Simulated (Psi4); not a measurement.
# SO2F2 (sulfuryl fluoride): HF/6-311+G(d,p)

Aim: the vertical electron affinity of SO2F2 (sulfuryl fluoride) at HF/6-311+G**, from 2 runs. 

The calculation is run with Psi4 1.11.

2 further runs of the same task are left out: 2 set aside as unsound or not needed.

**Experimental background.**

NIST CCCBDB quotes, for the gas: dipole moment 1.12 D.

The results are compared with them further down.

### Step 1. The structure to begin with

SO2F2: 5 atoms, total charge 0, spin state singlet. As SMILES, `O=S(=O)(F)F`. Geometry: relaxed at PBE0-D4/def2-TZVP.

Bond lengths: O1–S2 1.404 Å, S2–O3 1.404 Å, S2–F4 1.539 Å, S2–F5 1.539 Å. Angles: O1–S2–O3 124.9°, O1–S2–F4 108.1°, O1–S2–F5 108.1°, O3–S2–F4 108.1°, O3–S2–F5 108.1°, F4–S2–F5 95.6°.

### Step 2. Energy and forces at HF/6-311+G(d,p)

f2o2s.json

```json
{
 "schema_name": "qcschema_input",
 "schema_version": 1,
 "molecule": {
  "schema_name": "qcschema_molecule",
  "schema_version": 2,
  "symbols": ["O", "S", "O", "F", "F"],
  "geometry": [-0.73359168, -0.28553762, 2.68662363, 0.13398158, -0.18311446, 0.18122474, 2.13463463, -1.62932186, -0.79122833, -2.15598854, -0.50569071, -1.58245666, 0.620964, 2.60366465, -0.49397441],
  "molecular_charge": 0,
  "molecular_multiplicity": 1,
  "fix_symmetry": "c1"
 },
 "driver": "gradient",
 "model": {
  "method": "scf",
  "basis": "6-311+G**"
 },
 "keywords": {
  "reference": "rhf",
  "puream": true,
  "e_convergence": 1e-09,
  "d_convergence": 1e-08,
  "scf_type": "pk"
 }
}
```

Command:

```sh
psi4 --qcschema f2o2s.json -n 1 --memory 1600MB
```

stdout (excerpt; [...] marks lines left out):

```text
[...]
  Running in c1 symmetry.
[...]
  Nuclear repulsion =  291.836081374620960
[...]
  Multiplicity = 1
[...]
  Nalpha       = 25
  Nbeta        = 25
[...]
    Number of basis functions: 118
[...]
   @RHF iter   1:  -745.89258060845998    5.87901e-01   6.91110e-03 ADIIS/DIIS
[...]
   @RHF iter  11:  -746.13018923822858   -2.17142e-11   8.25471e-09 DIIS
[...]
    Orbital Energies [Eh]
    ---------------------
    Doubly Occupied:
       1A    -92.354921     2A    -26.422229     3A    -26.422201
       4A    -20.641646     5A    -20.641613     6A     -9.322033
       7A     -7.008336     8A     -7.007765     9A     -7.006930
      10A     -1.799333    11A     -1.724809    12A     -1.544233
      13A     -1.464042    14A     -1.006353    15A     -0.899466
      16A     -0.840784    17A     -0.835311    18A     -0.783679
      19A     -0.766865    20A     -0.743249    21A     -0.696545
      22A     -0.635219    23A     -0.623081    24A     -0.576138
      25A     -0.560156
[...]
  @RHF Final Energy:  -746.13018923822858
   => Energetics <=
    Nuclear Repulsion Energy =            291.8360813746209601
    One-Electron Energy =               -1611.2786648978517405
    Two-Electron Energy =                 573.3123942850021422
    Total Energy =                       -746.1301892382285814
[...]
 Multipole Moments:
 ------------------------------------------------------------------------------------
     Multipole            Electronic (a.u.)      Nuclear  (a.u.)        Total (a.u.)
 ------------------------------------------------------------------------------------
 L = 1.  Multiply by 2.5417464519 to convert [e a0] to [Debye]
 Dipole X            :         -0.9453025            0.7479968           -0.1973057
 Dipole Y            :          1.2919181           -1.0223140            0.2696041
 Dipole Z            :         -1.2789526            1.0118444           -0.2671082
 Magnitude           :                                                    0.4277414
[...]
  -Total Gradient:
     Atom            X                  Y                   Z
    ------   -----------------  -----------------  -----------------
       1       -0.008966873173    -0.001456859107     0.027002990636
       2       -0.004784103660     0.006536243381    -0.006559589135
       3        0.021506915541    -0.015715096619    -0.009955165797
       4       -0.010434919720    -0.002032385846    -0.007802264738
       5        0.002678981014     0.012668098193    -0.002685970966
[...]
```

The result, in JSON:

```text
{
 "driver": "gradient",
 "model": {
  "method": "scf",
  "basis": "6-311+G**"
 },
 "success": true,
 "return_result": [-0.008966873172524759, -0.0014568591071383375, 0.02700299063557199, -0.004784103660418881, 0.0065362433812244, -0.006559589135165713, 0.02150691554110007, -0.015715096619335456, -0.00995516579712269, -0.010434919719881086, -0.002032385845898786, -0.007802264737754305, 0.002678981013549256, 0.012668098192640198, -0.0026859709659584063],
 "properties": {
  "calcinfo_nbasis": 118,
  "calcinfo_nmo": 118,
  "calcinfo_nalpha": 25,
  "calcinfo_nbeta": 25,
  "calcinfo_natom": 5,
  "nuclear_repulsion_energy": 291.83608137462096,
  "return_energy": -746.1301892382286,
  "return_gradient": [-0.008966873172524759, -0.0014568591071383375, 0.02700299063557199, -0.004784103660418881, 0.0065362433812244, -0.006559589135165713, 0.02150691554110007, -0.015715096619335456, -0.00995516579712269, -0.010434919719881086, -0.002032385845898786, -0.007802264737754305, 0.002678981013549256, 0.012668098192640198, -0.0026859709659584063],
  "scf_one_electron_energy": -1611.2786648978517,
  "scf_two_electron_energy": 573.3123942850021,
  "scf_dipole_moment": [-0.19730569979283197, 0.26960414466595073, -0.2671081598138625],
  "scf_total_energy": -746.1301892382286,
  "scf_total_gradient": [-0.008966873172524759, -0.0014568591071383375, 0.02700299063557199, -0.004784103660418881, 0.0065362433812244, -0.006559589135165713, 0.02150691554110007, -0.015715096619335456, -0.00995516579712269, -0.010434919719881086, -0.002032385845898786, -0.007802264737754305, 0.002678981013549256, 0.012668098192640198, -0.0026859709659584063],
  "scf_iterations": 11
 }
}
```

Run time: 6.3 s. Hardware: 1 thread of AMD EPYC 9R45 (Zen 5), shared host; peak memory 0.56 GiB.

### Step 3. The doublet anion: a single-point energy at UHF/6-311+G(d,p)

f2o2s.json

```json
{
 "schema_name": "qcschema_input",
 "schema_version": 1,
 "molecule": {
  "schema_name": "qcschema_molecule",
  "schema_version": 2,
  "symbols": ["O", "S", "O", "F", "F"],
  "geometry": [-0.73359168, -0.28553762, 2.68662363, 0.13398158, -0.18311446, 0.18122474, 2.13463463, -1.62932186, -0.79122833, -2.15598854, -0.50569071, -1.58245666, 0.620964, 2.60366465, -0.49397441],
  "molecular_charge": -1,
  "molecular_multiplicity": 2,
  "fix_symmetry": "c1",
  "fix_com": true,
  "fix_orientation": true
 },
 "driver": "energy",
 "model": {
  "method": "scf",
  "basis": "6-311+G**"
 },
 "keywords": {
  "reference": "uhf",
  "puream": true,
  "e_convergence": 1e-09,
  "d_convergence": 1e-08,
  "scf_type": "pk",
  "maxiter": 100,
  "scf_properties": ["MAYER_INDICES", "WIBERG_LOWDIN_INDICES", "DIPOLE"]
 }
}
```

Command:

```sh
psi4 --qcschema f2o2s.json -n 1 --memory 1600MB
```

stdout (excerpt; [...] marks lines left out):

```text
[...]
  Running in c1 symmetry.
[...]
  Nuclear repulsion =  291.836081374620903
[...]
  Multiplicity = 2
[...]
  Nalpha       = 26
  Nbeta        = 25
[...]
    Number of basis functions: 118
[...]
   @UHF iter   1:  -745.82382583937215    6.56656e-01   6.70281e-03 ADIIS/DIIS
[...]
   @UHF iter  18:  -746.06987452175474   -1.29603e-11   6.60508e-09 DIIS
[...]
   @S^2 Observed:                7.510435850E-01
[...]
    Orbital Energies [Eh]
    ---------------------
    Alpha Occupied:
       1A    -92.176108     2A    -26.242981     3A    -26.242955
       4A    -20.465773     5A    -20.465742     6A     -9.143287
       7A     -6.828909     8A     -6.828545     9A     -6.827777
      10A     -1.623069    11A     -1.549321    12A     -1.371131
      13A     -1.292061    14A     -0.830565    15A     -0.721590
      16A     -0.663976    17A     -0.658067    18A     -0.605290
      19A     -0.591256    20A     -0.565019    21A     -0.523998
      22A     -0.462245    23A     -0.448363    24A     -0.399950
      25A     -0.385749    26A      0.058830
    Alpha Virtual:
[...]
  @UHF Final Energy:  -746.06987452175474
   => Energetics <=
    Nuclear Repulsion Energy =            291.8360813746209033
    One-Electron Energy =               -1620.0803733043117063
    Two-Electron Energy =                 582.1744174079361756
    Total Energy =                       -746.0698745217547412
  UHF NO Occupations:
  HONO-2 :   24  A 1.9998884
  HONO-1 :   25  A 1.9997736
[...]
 Multipole Moments:
 ------------------------------------------------------------------------------------
     Multipole            Electronic (a.u.)      Nuclear  (a.u.)        Total (a.u.)
 ------------------------------------------------------------------------------------
 L = 1.  Multiply by 2.5417464519 to convert [e a0] to [Debye]
 Dipole X            :          0.4201066           -0.4631720           -0.0430654
 Dipole Y            :         -0.5739147            0.6330583            0.0591436
 Dipole Z            :          0.5671354           -0.6251214           -0.0579860
 Magnitude           :                                                    0.0933540
[...]
```

The result, in JSON:

```text
{
 "driver": "energy",
 "model": {
  "method": "scf",
  "basis": "6-311+G**"
 },
 "success": true,
 "return_result": -746.0698745217547,
 "properties": {
  "calcinfo_nbasis": 118,
  "calcinfo_nmo": 118,
  "calcinfo_nalpha": 26,
  "calcinfo_nbeta": 25,
  "calcinfo_natom": 5,
  "nuclear_repulsion_energy": 291.8360813746209,
  "return_energy": -746.0698745217547,
  "scf_one_electron_energy": -1620.0803733043117,
  "scf_two_electron_energy": 582.1744174079362,
  "scf_dipole_moment": [-0.04306535359024216, 0.0591435587161947, -0.0579860243252992],
  "scf_total_energy": -746.0698745217547,
  "scf_iterations": 18
 }
}
```

It took 4.2 s on 1 thread of AMD EPYC 9R45 (Zen 5), shared host; peak memory 0.56 GiB.

### Step 4. Results

At HF/6-311+G**:

| quantity | value |
| --- | --- |
| singlet SO2F2: total energy | -746.13019 Eh |
| singlet SO2F2: dipole moment | 1.09 D |
| singlet SO2F2: HOMO energy | -15.24 eV |
| singlet SO2F2: LUMO energy | 1.68 eV |
| singlet SO2F2: HOMO–LUMO gap | 16.92 eV |
| singlet SO2F2: largest force on an atom | 1.465 eV/Å |
| doublet anion: total energy | -746.06987 Eh |
| doublet anion: HOMO energy (highest over α and β) | 1.60 eV |
| doublet anion: LUMO energy (lowest over α and β) | 5.36 eV |
| doublet anion: ⟨S²⟩ | 0.751 |
| vertical electron affinity (to the doublet anion) | -1.641 eV |

What this shows: The anion lies 1.64 eV (158 kJ/mol) above the neutral: the electron isn't bound at this level, and such a value depends on the basis. Hartree–Fock misses the correlation that binds many anions. The largest force (singlet SO2F2) is 1.47 eV/Å: the shape isn't a stationary point for this species at this level. At HF/6-311+G**: Experiment gives 1.12 D for the dipole moment (NIST CCCBDB), so the computed value is 0.03 D (2.9 %) too low. The HOMO (doublet anion) lies at positive energy, 1.60 eV: the electron is unbound at this level or held by a compact basis; values depend on the basis.
